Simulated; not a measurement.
# AlH₂+ (quintet): correlated methods under varied settings

What do other methods and options give for AlH₂+ (quintet) at this geometry, and how long do they take?

Computed with an electronic-structure code, Gaussian basis. Level: the settings change from run to run.

24 further runs of the same task are left out: 5 for a known fault of the program, 7 that didn't finish, 12 set aside as unsound or not needed.

## (1) What is computed

The geometry is a PBE0/def2-TZVP stationary point (not a proven minimum) of the parent state, kept for this charge and spin.

3 atoms, charge 1, spin multiplicity 5.

Atoms are counted from 1 here; the program's logs count them from 0.

Bond lengths: Al1–H2 1.722 Å, Al1–H3 1.722 Å. Angles: H2–Al1–H3 63.0°.

Coordinates:

```xyz
3
charge 1, multiplicity 5
Al    0.00000    0.00000   -0.10210
H     0.00000    0.89958    1.36650
H     0.00000   -0.89958    1.36650
```

## (2) CASSCF(4,5)/6-31++G**

File in.yaml:

```yaml
crystal:
  periodic: [false, false, false]
  atoms:
    - {symbol: Al, position_ang: [0.000000, 0.000000, -0.102095]}
    - {symbol: H, position_ang: [0.000000, 0.899579, 1.366496]}
    - {symbol: H, position_ang: [0.000000, -0.899579, 1.366496]}
basis:
  gaussian: {orbitals: "6-31++G**"}
total_charge: 1
magnetization: {spin_polarized: false, initial_magnetization: 4}
correlation: {active_space: {window: {electrons: 4, orbitals: 5}}}
scf: {lower_state_search: off}
```

Run with:

```sh
$ dft run in.yaml --threads 1 --pin off --events-out ev --progress --plain --max-ram 2393MiB
```

Standard output:

```text
Functional definition: HF
  name "HF"
  cite "Fock, Z. Phys. 61, 126 (1930) doi:10.1007/BF01340294"
  parent pbe
  exchange = exact_x
  correlation = 0
these checks for a lower state are left out or cut short: stability, starts, cluster_reference, orbital_swaps, neighbouring_geometries, increment
294 factors; integrals over basis functions are off by at most 1.1e-3 eV
mean field evaluation 1: about -6596.9571 eV, gradient 8.2e0 eV
mean field evaluation 2: about -6596.9666 eV, gradient 8.2e0 eV
mean field evaluation 4: about -6597.9518 eV, gradient 4.7e-1 eV
mean field evaluation 8: about -6597.9540 eV, gradient 2.4e-4 eV
mean field -6597.95399450 eV, -242.4703370440 hartree, gradient 1.4e-6 eV, S^2 6.000000; 0 other end points of the search recorded, 0 dependent functions left out
reference -6597.95399450 eV, -242.4703370440 hartree; 9, 5 occupied and 26, 30 virtual orbitals, 294 factors
state -6597.95399450 eV, -242.4703370440 hartree
Total energy: -6597.95399450 eV, -242.4703370440 hartree
Checks for a lower state left out: stability, starts, cluster_reference, orbital_swaps, neighbouring_geometries, increment
```

Run time: 0.12 s. Hardware: 1 thread of Arm Neoverse V1, shared host.

From the report: 5 determinants; active occupations 1.00, 1.00, 1.00, 1.00, 0.00. With so small a space the active step adds no correlation: the energy is the mean field's.

## (3) CCSDT(Q)/B on ROHF/6-31G

File in.yaml:

```yaml
crystal:
  periodic: [false, false, false]
  atoms:
    - {symbol: Al, position_ang: [0.000000, 0.000000, -0.102095]}
    - {symbol: H, position_ang: [0.000000, 0.899579, 1.366496]}
    - {symbol: H, position_ang: [0.000000, -0.899579, 1.366496]}
basis:
  gaussian: {orbitals: 6-31G}
total_charge: 1
magnetization: {spin_polarized: false, initial_magnetization: 4}
hamiltonian: {pseudopotentials: {relativity: scalar}}
correlation: {method: ccsdt_q_b, electrons: valence}
output: {forces: true}
```

Same command.

Standard output, shortened:

```text
Functional definition: HF
  name "HF"
  cite "Fock, Z. Phys. 61, 126 (1930) doi:10.1007/BF01340294"
  parent pbe
[...]
345 factors; integrals over basis functions are off by at most 8.2e-8 eV
[...]
mean field -6607.99214761 eV, -242.8392323667 hartree, gradient 4.9e-6 eV, S^2 6.000000; 1 other end points of the search recorded, 0 dependent functions left out
determinant -6607.99214761 eV, -242.8392323667 hartree, with singles and doubles -6608.03123946 eV, -242.8406689656 hartree
determinant -6605.80036915 eV, -242.7586859939 hartree, with singles and doubles -6605.82653246 eV, -242.7596474780 hartree
5 core orbitals not correlated: weight in the atoms' cores, before any rotation towards them, 1.000 or more for the frozen orbitals, at most 0.000 for the correlated occupied ones
reference -6607.99214761 eV, -242.8392323667 hartree; 4, 0 occupied and 8, 12 virtual orbitals, 345 factors
second order -0.02846075 eV of doubles, -0.00000001 eV of singles
cycle   1  -0.03782734 eV  change   -9.4e-3 eV  update   9.2e-3
[...]
cycle   7  -0.04297787 eV  change    1.1e-7 eV  update   1.7e-7
perturbative correction -0.00000037 eV, -0.0000000137 hartree
[...]
Total energy: -6608.03512585 eV, -242.8408117878 hartree
Relativity: scalar
Atom 0 at     0.000000     0.000000    -0.102095 Å, force     0.000000     0.000000    -4.376702 eV/Å
Atom 1 at     0.000000     0.899579     1.366496 Å, force     0.000000     2.553332     2.188351 eV/Å
Atom 2 at     0.000000    -0.899579     1.366496 Å, force     0.000000    -2.553332     2.188351 eV/Å
Dipole moment:    -0.000000     0.000000     0.459090 e Å
```

Wall time 1.4 s (1 thread of Arm Neoverse V1, shared host).

From the report: correlation -0.0430 eV; T1 0.002; largest double amplitude 0.02.

## (4) CASCI(4,6)/def2-mTZVP

Changes to in.yaml since step 3:

```diff
@@ -7,3 +7,3 @@
 basis:
-  gaussian: {orbitals: 6-31G}
+  gaussian: {orbitals: def2-mTZVP}
 total_charge: 1
@@ -11,3 +11,2 @@
 hamiltonian: {pseudopotentials: {relativity: scalar}}
-correlation: {method: ccsdt_q_b, electrons: valence}
-output: {forces: true}
+correlation: {active_space: {window: {electrons: 4, orbitals: 6}, fixed_orbitals: true, states: [{multiplicity: 5, weights: [1, 0.5]}], root: 0}}
```

Same command.

Standard output:

```text
Functional definition: HF
  name "HF"
  cite "Fock, Z. Phys. 61, 126 (1930) doi:10.1007/BF01340294"
  parent pbe
  exchange = exact_x
  correlation = 0
449 factors; integrals over basis functions are off by at most 2.4e-7 eV
mean field evaluation 1: about -6607.8624 eV, gradient 8.6e0 eV
mean field evaluation 2: about -6607.8685 eV, gradient 8.6e0 eV
mean field evaluation 4: about -6608.9858 eV, gradient 4.9e-1 eV
mean field evaluation 8: about -6608.9852 eV, gradient 1.5e-4 eV
mean field -6608.98521014 eV, -242.8757267416 hartree, gradient 9.1e-7 eV, S^2 6.000000; 0 other end points of the search recorded, 0 dependent functions left out
reference -6608.98521014 eV, -242.8757267416 hartree; 9, 5 occupied and 19, 23 virtual orbitals, 449 factors
state -6608.98683733 eV, -242.8757865396 hartree
state -6605.98006185 eV, -242.7652895788 hartree
Total energy: -6608.98683733 eV, -242.8757865396 hartree
Relativity: scalar
```

Run time: 0.15 s. Hardware: 1 thread of Arm Neoverse V1, shared host.

From the report: 6 determinants; active occupations (of the averaged states) 1.00, 1.00, 1.00, 0.67, 0.33, 0.00.

## (5) MP2 on ROHF/STO-3G

File in.yaml:

```yaml
crystal:
  periodic: [false, false, false]
  atoms:
    - {symbol: Al, position_ang: [0.000000, 0.000000, -0.102095]}
    - {symbol: H, position_ang: [0.000000, 0.899579, 1.366496]}
    - {symbol: H, position_ang: [0.000000, -0.899579, 1.366496]}
basis:
  gaussian: {orbitals: STO-3G}
total_charge: 1
magnetization: {spin_polarized: false, initial_magnetization: 4}
correlation: {method: mp2, electrons: outside_noble_gas}
```

The command is unchanged.

Standard output:

```text
Functional definition: HF
  name "HF"
  cite "Fock, Z. Phys. 61, 126 (1930) doi:10.1007/BF01340294"
  parent pbe
  exchange = exact_x
  correlation = 0
116 factors; integrals over basis functions are off by at most 1.1e-5 eV
mean field evaluation 1: about -6518.4705 eV, gradient 5.0e0 eV
mean field evaluation 2: about -6518.4916 eV, gradient 5.0e0 eV
mean field evaluation 4: about -6518.7879 eV, gradient 4.5e-2 eV
mean field evaluation 8: about -6518.7877 eV, gradient 5.9e-6 eV
mean field -6518.78768422 eV, -239.5610288023 hartree, gradient 5.9e-6 eV, S^2 6.000000; 0 other end points of the search recorded, 0 dependent functions left out
mean field evaluation 16: about -6518.7890 eV, gradient 1.7e-4 eV
5 core orbitals not correlated: weight in the atoms' cores, before any rotation towards them, 0.999 or more for the frozen orbitals, at most 0.000 for the correlated occupied ones
reference -6518.78768422 eV, -239.5610288023 hartree; 4, 0 occupied and 2, 6 virtual orbitals, 116 factors
second order -0.00284319 eV of doubles, -0.00000002 eV of singles
Total energy: -6518.79052743 eV, -239.5611332882 hartree
```

Wall time 0.06 s (1 thread of Arm Neoverse V1, shared host).

## (6) CISD/def2-SVPD

Changes to in.yaml since step 5:

```diff
@@ -7,5 +7,7 @@
 basis:
-  gaussian: {orbitals: STO-3G}
+  gaussian: {orbitals: def2-SVPD}
 total_charge: 1
 magnetization: {spin_polarized: false, initial_magnetization: 4}
-correlation: {method: mp2, electrons: outside_noble_gas}
+correlation: {active_space: {ras: {orbitals: [0, 4, 31], electrons: 4, max_holes: 2, max_particles: 2}, fixed_orbitals: true}}
+accuracy: high
+scf: {lower_state_search: off}
```

The command is unchanged.

Standard output:

```text
Functional definition: HF
  name "HF"
  cite "Fock, Z. Phys. 61, 126 (1930) doi:10.1007/BF01340294"
  parent pbe
  exchange = exact_x
  correlation = 0
these checks for a lower state are left out or cut short: stability, starts, cluster_reference, orbital_swaps, neighbouring_geometries, increment
722 factors; integrals over basis functions are off by at most 3.9e-9 eV
mean field evaluation 1: about -6595.3476 eV, gradient 8.2e0 eV
mean field evaluation 2: about -6595.3523 eV, gradient 8.2e0 eV
mean field evaluation 4: about -6596.3206 eV, gradient 5.2e-1 eV
mean field evaluation 8: about -6596.3254 eV, gradient 4.8e-4 eV
mean field -6596.32540592 eV, -242.4104875177 hartree, gradient 1.6e-8 eV, S^2 6.000000; 0 other end points of the search recorded, 0 dependent functions left out
reference -6596.32540592 eV, -242.4104875177 hartree; 9, 5 occupied and 31, 35 virtual orbitals, 722 factors
state -6596.68995138 eV, -242.4238843162 hartree
Total energy: -6596.68995138 eV, -242.4238843162 hartree
Checks for a lower state left out: stability, starts, cluster_reference, orbital_swaps, neighbouring_geometries, increment
```

Run time: 0.63 s. Hardware: 1 thread of Arm Neoverse V1, shared host.

From the report: 744 determinants.

## (7) CCSD(T) on UHF/STO-3G

File in.yaml:

```yaml
crystal:
  periodic: [false, false, false]
  atoms:
    - {symbol: Al, position_ang: [0.000000, 0.000000, -0.102095]}
    - {symbol: H, position_ang: [0.000000, 0.899579, 1.366496]}
    - {symbol: H, position_ang: [0.000000, -0.899579, 1.366496]}
basis:
  gaussian: {orbitals: STO-3G}
total_charge: 1
magnetization: {spin_polarized: true, initial_magnetization: 4}
correlation: {method: ccsd_t, electrons: valence, diis_vectors: 4}
```

Same command.

Standard output, shortened:

```text
Functional definition: HF
  name "HF"
  cite "Fock, Z. Phys. 61, 126 (1930) doi:10.1007/BF01340294"
  parent pbe
[...]
116 factors; integrals over basis functions are off by at most 1.1e-5 eV
[...]
mean field -6518.78896185 eV, -239.5610757540 hartree, gradient 3.7e-6 eV, S^2 6.000034; 1 other end points of the search recorded, 0 dependent functions left out
determinant -6518.78896185 eV, -239.5610757540 hartree, with singles and doubles -6518.79180875 eV, -239.5611803759 hartree
determinant -6516.30582505 eV, -239.4698221598 hartree, with singles and doubles -6516.30582505 eV, -239.4698221599 hartree
5 core orbitals not correlated: weight in the atoms' cores, before any rotation towards them, 0.999 or more for the frozen orbitals, at most 0.000 for the correlated occupied ones
reference -6518.78896185 eV, -239.5610757540 hartree; 4, 0 occupied and 2, 6 virtual orbitals, 116 factors
second order -0.00284691 eV of doubles, -0.00000000 eV of singles
cycle   1  -0.00378196 eV  change   -3.8e-3 eV  update   2.7e-3
[...]
cycle   5  -0.00428721 eV  change    9.9e-9 eV  update   3.2e-7
perturbative correction 0.00000000 eV, 0.0000000000 hartree
Total energy: -6518.79324906 eV, -239.5612333062 hartree
```

Wall time 0.15 s (1 thread of Arm Neoverse V1, shared host).

From the report: ⟨S²⟩ of the determinant 6.000 (pure quintet: 6.00); correlation -0.0043 eV; T1 0.000; largest double amplitude 0.01.

## (8) CASCI(6,7)/def2-mTZVP

File in.yaml:

```yaml
crystal:
  periodic: [false, false, false]
  atoms:
    - {symbol: Al, position_ang: [0.000000, 0.000000, -0.102095]}
    - {symbol: H, position_ang: [0.000000, 0.899579, 1.366496]}
    - {symbol: H, position_ang: [0.000000, -0.899579, 1.366496]}
basis:
  gaussian: {orbitals: def2-mTZVP, fitting: {mean_field: def2-universal-jkfit}}
total_charge: 1
magnetization: {spin_polarized: false, initial_magnetization: 4}
correlation: {active_space: {window: {electrons: 6, orbitals: 7}, fixed_orbitals: true}}
accuracy: high
```

Launched as before.

Standard output:

```text
Functional definition: HF
  name "HF"
  cite "Fock, Z. Phys. 61, 126 (1930) doi:10.1007/BF01340294"
  parent pbe
  exchange = exact_x
  correlation = 0
164 factors; integrals over basis functions are off by at most 8.4e-1 eV
mean field evaluation 1: about -6597.1188 eV, gradient 8.6e0 eV
mean field evaluation 2: about -6598.1866 eV, gradient 2.2e0 eV
mean field evaluation 4: about -6598.2330 eV, gradient 9.8e-2 eV
mean field -6598.23301220 eV, -242.4805907555 hartree, gradient 5.7e-9 eV, S^2 6.000000; 0 other end points of the search recorded, 0 dependent functions left out
reference -6598.23301220 eV, -242.4805907555 hartree; 9, 5 occupied and 19, 23 virtual orbitals, 164 factors
state -6598.23487404 eV, -242.4806591766 hartree
Total energy: -6598.23487404 eV, -242.4806591766 hartree
```

It took 0.09 s on 1 thread of Arm Neoverse V1, shared host.

From the report: 36 determinants; active occupations 2.00, 1.00, 1.00, 1.00, 1.00, 0.00, 0.00.

## (9) MP2 on UHF/def2-mTZVP

File in.yaml:

```yaml
crystal:
  periodic: [false, false, false]
  atoms:
    - {symbol: Al, position_ang: [0.000000, 0.000000, -0.102095]}
    - {symbol: H, position_ang: [0.000000, 0.899579, 1.366496]}
    - {symbol: H, position_ang: [0.000000, -0.899579, 1.366496]}
basis:
  gaussian: {orbitals: def2-mTZVP}
total_charge: 1
magnetization: {spin_polarized: true, initial_magnetization: 4}
correlation: {method: mp2, electrons: outside_noble_gas}
```

Same command.

Standard output:

```text
Functional definition: HF
  name "HF"
  cite "Fock, Z. Phys. 61, 126 (1930) doi:10.1007/BF01340294"
  parent pbe
  exchange = exact_x
  correlation = 0
266 factors; integrals over basis functions are off by at most 4.3e-4 eV
mean field evaluation 1: about -6597.6170 eV, gradient 6.6e0 eV
mean field evaluation 2: about -6597.6258 eV, gradient 6.6e0 eV
mean field evaluation 4: about -6598.2363 eV, gradient 3.2e-1 eV
mean field evaluation 8: about -6598.2372 eV, gradient 4.3e-6 eV
mean field -6598.23717909 eV, -242.4807438859 hartree, gradient 1.9e-6 eV, S^2 6.000045; 0 other end points of the search recorded, 0 dependent functions left out
5 core orbitals not correlated: weight in the atoms' cores, before any rotation towards them, 1.000 or more for the frozen orbitals, at most 0.000 for the correlated occupied ones
reference -6598.23717909 eV, -242.4807438859 hartree; 4, 0 occupied and 19, 23 virtual orbitals, 266 factors
second order -0.10676251 eV of doubles, -0.00000000 eV of singles
Total energy: -6598.34394160 eV, -242.4846673357 hartree
```

Wall time 0.12 s (1 thread of Arm Neoverse V1, shared host).

From the report: ⟨S²⟩ of the determinant 6.000 (pure quintet: 6.00).

## (10) CISD/def2-mTZVP

Changes to in.yaml since step 9:

```diff
@@ -9,3 +9,5 @@
 total_charge: 1
-magnetization: {spin_polarized: true, initial_magnetization: 4}
-correlation: {method: mp2, electrons: outside_noble_gas}
+magnetization: {spin_polarized: false, initial_magnetization: 4}
+correlation: {active_space: {ras: {orbitals: [5, 4, 19], electrons: 14, max_holes: 2, max_particles: 2}, fixed_orbitals: true}}
+scf: {lower_state_search: light}
+output: {forces: true}
```

The command is unchanged.

Standard output, shortened:

```text
Functional definition: HF
  name "HF"
  cite "Fock, Z. Phys. 61, 126 (1930) doi:10.1007/BF01340294"
  parent pbe
[...]
266 factors; integrals over basis functions are off by at most 4.3e-4 eV
[...]
mean field -6598.23413976 eV, -242.4806321923 hartree, gradient 1.1e-6 eV, S^2 6.000000; 0 other end points of the search recorded, 0 dependent functions left out
reference -6598.23413976 eV, -242.4806321923 hartree; 9, 5 occupied and 19, 23 virtual orbitals, 266 factors
state -6600.36033377 eV, -242.5587683810 hartree
[...]
Total energy: -6600.36033377 eV, -242.5587683810 hartree
Atom 0 at     0.000000     0.000000    -0.102095 Å, force     0.000000    -0.000000    -3.424764 eV/Å
Atom 1 at     0.000000     0.899579     1.366496 Å, force    -0.000000     2.218175     1.712382 eV/Å
Atom 2 at     0.000000    -0.899579     1.366496 Å, force     0.000000    -2.218175     1.712382 eV/Å
Dipole moment:    -0.000000     0.000000     0.467652 e Å
```

Wall time 6.5 s (1 thread of Arm Neoverse V1, shared host).

From the report: 62,025 determinants.

## (11) All runs side by side

```csv
level,correlated,functions,energy (eV),time
"CASSCF(4,5)/6-31++G**",,35,-6597.9540,0.12 s
CCSDT(Q)/B on ROHF/6-31G (relativity set),valence,17,-6608.0351,1.4 s
"CASCI(4,6)/def2-mTZVP (lowest root of an average, relativity set)",,28,-6608.9868,0.15 s
MP2 on ROHF/STO-3G,outside noble gas,11,-6518.7905,0.06 s
CISD/def2-SVPD,valence,40,-6596.6900,0.63 s
CCSD(T) on UHF/STO-3G,valence,11,-6518.7932,0.15 s
"CASCI(6,7)/def2-mTZVP",,28,-6598.2349,0.09 s
MP2 on UHF/def2-mTZVP,outside noble gas,28,-6598.3439,0.12 s
CISD/def2-mTZVP,all,28,-6600.3603,6.5 s
```

## (12) Summary of results

| quantity | value |
| --- | --- |
| runs | 9 |
| quickest | MP2 on ROHF/STO-3G, 0.06 s |
| slowest | CISD/def2-mTZVP, 6.5 s |

Total energies in different bases, with other cores or another treatment of relativity can't be set against each other. CISD/def2-mTZVP took 109 times as long as MP2 on ROHF/STO-3G; the jobs differ in more than the method.
